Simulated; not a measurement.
With PBE in a plane-wave PAW code, LaPd$_{3}$ in the Cu3Au type structure (Pm-3m) relaxes to a = 4.231 Å. Pd has 12 nearest neighbours from 2.99 Å (cuboctahedral). Against the elements it lies at -795 meV/atom, with no fitted shifts.

Electronic character: metallic (no gap).

Measured, for comparison: ΔH_f (eV/atom) -0.80 [room temperature; 298 K; as given in Amanda Wang, Ryan Kingsbury, Matthew McDermott et al., Scientific Reports (2021), doi:10.1038/s41598-021-94550-5] against -0.80. The calculation is for a static lattice.

The workflow started from a Materials Project entry (that database holds measured and hypothetical structures alike); the Crystallography Open Database files this formula in space group No. 221, but the cells were not matched. Whether it is the stable phase at ambient conditions was not checked. The cell was relaxed with PBE under the symmetry of its start; its stability against distortions is not shown here. The run is not spin-polarised. The references are the lowest solids computed at this level, not always the standard phases. Spin–orbit coupling is left out wherever it is not named.

Potentials: the later of the program's two PAW sets.
